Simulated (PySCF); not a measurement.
**B3LYP/cc-pVTZ run of SiS (SMILES [Si-]#[S+])**

What is the energy change on altering one bond length of SiS at B3LYP/cc-pVTZ? 

The calculation is run with PySCF 2.14.0.

6 further runs of the same task are left out: 6 set aside as unsound or not needed.

**Measured values to compare with.**

NIST CCCBDB quotes, for the gas: dipole moment 1.73 D.

The results are compared with them further down.

## 1. The system as given

The species is SiS (2 atoms), meant as a singlet with charge 0. SMILES: `[Si-]#[S+]`. Geometry: the measured bond length.

Bond lengths: Si1–S2 1.929 Å.

## 2. A single-point energy at B3LYP/cc-pVTZ

Contents of calc.py:

```python
from pyscf import gto, dft

molecule = gto.M(
    atom=[
    ('Si', (0.000000, 0.000000, 0.000000)),
    ('S', (0.000000, 0.000000, 1.929321)),
],
    charge=0,
    basis='cc-pvtz',
    max_memory=1860,
    verbose=3,
)

mf = dft.RKS(molecule)
mf.xc = 'b3lyp'
mf.grids.level = 5
mf.conv_tol = 1e-10
mf.kernel()
if not mf.converged:
    mf = mf.newton().run(mf.mo_coeff, mf.mo_occ)

energy = mf.e_tot
print(f'total energy: {energy:.8f} hartree')
```

Run with:

```
OMP_NUM_THREADS=1 python calc.py
```

Log:

```text
converged SCF energy = -687.758752938643
total energy: -687.75875294 hartree
```

Wall time 3.9 s (1 thread of Arm Neoverse V2, shared host); peak memory 0.32 GiB.

## 3. The distorted shape, same level

Contents of job.py:

```python
from pyscf import gto, dft

mol = gto.Mole()
mol.atom = 'Si 0.000000 0.000000 -1.543479; S 0.000000 0.000000 1.929321'
mol.max_memory = 1860
mol.charge = 0
mol.basis = 'cc-pvtz'
mol.verbose = 4
mol.spin = 0
mol.build()

mf = dft.RKS(mol)
mf.xc = 'b3lyp'
mf.grids.level = 5
mf.conv_tol = 1e-10
mf.kernel()
if not mf.converged:
    mf = mf.newton().run(mf.mo_coeff, mf.mo_occ)

etot = mf.e_tot
print('E(%s) = %.9f' % ('B3LYP', etot))
```

Run with:

```
OMP_NUM_THREADS=1 python job.py
```

Log:

```text
PySCF version 2.14.0

[INPUT] num. atoms = 2
[INPUT] num. electrons = 30
[INPUT] charge = 0
[INPUT] spin (= nelec alpha-beta = 2S) = 0
[INPUT] symmetry False subgroup None
[INPUT] Mole.unit = angstrom
[INPUT] Symbol           X                Y                Z      unit          X                Y                Z       unit  Magmom
[INPUT]  1 Si     0.000000000000   0.000000000000  -1.543479000000 AA    0.000000000000   0.000000000000  -2.916752589018 Bohr   0.0
[INPUT]  2 S      0.000000000000   0.000000000000   1.929321000000 AA    0.000000000000   0.000000000000   3.645888296372 Bohr   0.0

nuclear repulsion = 34.1326005661368
number of shells = 18
number of NR pGTOs = 118
number of NR cGTOs = 68
basis = cc-pvtz
ecp = {}

******** <class 'pyscf.dft.rks.RKS'> ********
method = RKS
initial guess = minao
damping factor = 0
level_shift factor = 0
DIIS = <class 'pyscf.scf.diis.CDIIS'>
diis_start_cycle = 1
diis_space = 8
diis_damp = 0
SCF conv_tol = 1e-10
SCF conv_tol_grad = None
SCF max_cycles = 50
direct_scf = True
direct_scf_tol = 1e-13
XC library pyscf.dft.libxc version 7.0.0
    S. Lehtola, C. Steigemann, M. J.T. Oliveira, and M. A.L. Marques.,  SoftwareX 7, 1–5 (2018)
XC functionals = b3lyp
    P. J. Stephens, F. J. Devlin, C. F. Chabalowski, and M. J. Frisch.,  J. Phys. Chem. 98, 11623 (1994)
radial grids:
    Treutler-Ahlrichs [JCP 102, 346 (1995); DOI:10.1063/1.469408] (M4) radial grids

becke partition: Becke, JCP 88, 2547 (1988); DOI:10.1063/1.454033
pruning grids: <function nwchem_prune>
grids dens level: 5
symmetrized grids: False
atomic radii adjust function: <function treutler_atomic_radii_adjust>
small_rho_cutoff = 0
Set gradient conv threshold to 1e-05
Initial guess from minao.
tot grids = 86600
init E= -687.368030680113
  HOMO = -0.271511479374592  LUMO = -0.120373995277882  gap/eV = 4.11266
cycle= 1 E= -686.945755332584  delta_E= 0.422  |g|= 0.795  |ddm|= 0.962
  HOMO = -0.158166665035504  LUMO = -0.070513065393807  gap/eV = 2.38518
cycle= 2 E= -681.591340523128  delta_E= 5.35  |g|= 2.63  |ddm|= 3.12
  HOMO = -0.250308363698611  LUMO = -0.0450742288333029  gap/eV = 5.58471
cycle= 3 E= -683.107274375894  delta_E= -1.52  |g|= 1.85  |ddm|= 1.22
  HOMO = -0.18876526524844  LUMO = -0.164769287677432  gap/eV = 0.65296
cycle= 4 E= -685.961298674121  delta_E= -2.85  |g|= 1.92  |ddm|= 1.35
  HOMO = -0.217382186291301  LUMO = -0.126460275787904  gap/eV = 2.47411
cycle= 5 E= -683.933474722656  delta_E= 2.03  |g|= 1.98  |ddm|= 0.915
  HOMO = -0.203374267777441  LUMO = -0.150773418700508  gap/eV = 1.43134
cycle= 6 E= -684.691972965976  delta_E= -0.758  |g|= 2.07  |ddm|= 0.367
  HOMO = -0.20847293892922  LUMO = -0.161297686239558  gap/eV = 1.28370
cycle= 7 E= -685.022503612162  delta_E= -0.331  |g|= 2.14  |ddm|= 0.259
  HOMO = -0.209423084190886  LUMO = -0.159872050689866  gap/eV = 1.34835
cycle= 8 E= -684.912756685403  delta_E= 0.11  |g|= 2.12  |ddm|= 0.158
  HOMO = -0.212671680910174  LUMO = -0.180833673821346  gap/eV = 0.86636
cycle= 9 E= -686.923961142517  delta_E= -2.01  |g|= 1.32  |ddm|= 0.937
  HOMO = -0.284450899891637  LUMO = -0.120549325659128  gap/eV = 4.45999
cycle= 10 E= -687.001340735928  delta_E= -0.0774  |g|= 0.843  |ddm|= 1.67
  HOMO = -0.217904116544114  LUMO = -0.165663025145023  gap/eV = 1.42155
cycle= 11 E= -687.468170685233  delta_E= -0.467  |g|= 0.353  |ddm|= 0.737
  HOMO = -0.218305037316452  LUMO = -0.175470295676181  gap/eV = 1.16559
cycle= 12 E= -687.523312760832  delta_E= -0.0551  |g|= 0.129  |ddm|= 0.38
  HOMO = -0.220847984814581  LUMO = -0.173912864228713  gap/eV = 1.27717
cycle= 13 E= -687.529937497245  delta_E= -0.00662  |g|= 0.0244  |ddm|= 0.129
  HOMO = -0.221046516807039  LUMO = -0.172980904449902  gap/eV = 1.30793
cycle= 14 E= -687.529029588333  delta_E= 0.000908  |g|= 0.0553  |ddm|= 0.043
  HOMO = -0.221166356220566  LUMO = -0.172441110661232  gap/eV = 1.32588
cycle= 15 E= -687.527507748166  delta_E= 0.00152  |g|= 0.0825  |ddm|= 0.0357
  HOMO = -0.220923027435901  LUMO = -0.172457479074943  gap/eV = 1.31881
cycle= 16 E= -687.528293715042  delta_E= -0.000786  |g|= 0.0701  |ddm|= 0.0111
  HOMO = -0.220807222224116  LUMO = -0.172778841212617  gap/eV = 1.30692
cycle= 17 E= -687.529270154537  delta_E= -0.000976  |g|= 0.0504  |ddm|= 0.0143
  HOMO = -0.220063549128703  LUMO = -0.173402216916701  gap/eV = 1.26972
cycle= 18 E= -687.530291130528  delta_E= -0.00102  |g|= 0.00647  |ddm|= 0.0402
  HOMO = -0.220104667660176  LUMO = -0.173313096906502  gap/eV = 1.27326
cycle= 19 E= -687.530308004287  delta_E= -1.69e-05  |g|= 0.000489  |ddm|= 0.0064
  HOMO = -0.220094853182201  LUMO = -0.173316068696517  gap/eV = 1.27292
cycle= 20 E= -687.530308090763  delta_E= -8.65e-08  |g|= 0.000136  |ddm|= 0.000487
  HOMO = -0.220098308069741  LUMO = -0.173316525386479  gap/eV = 1.27300
cycle= 21 E= -687.530308098064  delta_E= -7.3e-09  |g|= 1.44e-05  |ddm|= 0.000109
  HOMO = -0.220097845533832  LUMO = -0.173316435993014  gap/eV = 1.27299
cycle= 22 E= -687.530308098148  delta_E= -8.37e-11  |g|= 1.5e-06  |ddm|= 1.34e-05
  HOMO = -0.220098203851178  LUMO = -0.173316263474459  gap/eV = 1.27300
Extra cycle  E= -687.530308097926  delta_E= 2.22e-10  |g|= 2.37e-05  |ddm|= 1.8e-05
converged SCF energy = -687.530308097926
E(B3LYP) = -687.530308098
```

It took 7.5 s on 1 thread of Arm Neoverse V2, shared host; peak memory 0.32 GiB.

## 4. What came out

At B3LYP/cc-pVTZ:

```
                                                          quantity          value
                                         first shape: total energy  -687.75875 Eh
                                        first shape: dipole moment         1.75 D
                                          first shape: HOMO energy       -7.81 eV
                                          first shape: LUMO energy       -2.46 eV
                                        first shape: HOMO–LUMO gap        5.34 eV
                                     distorted shape: total energy  -687.53031 Eh
                                    distorted shape: dipole moment         5.84 D
                                      distorted shape: HOMO energy       -5.99 eV
                                      distorted shape: LUMO energy       -4.72 eV
                                    distorted shape: HOMO–LUMO gap        1.27 eV
energy change with the Si1–S2 bond stretched from 1.929 to 3.473 Å       6.216 eV
```

One bond (distorted shape) is far stretched, which a spin-restricted single reference describes badly; a broken-symmetry solution may lie lower. With the Si1–S2 bond stretched from 1.929 to 3.473 Å the energy rises by 6.22 eV (143 kcal/mol). The first shape isn't relaxed at this level, so the change isn't measured from a minimum. A restricted reference can't describe the breaking bond well at this length. Experiment gives 1.73 D for the dipole moment (NIST CCCBDB), so the computed value is 0.02 D (1.1 %) too high.
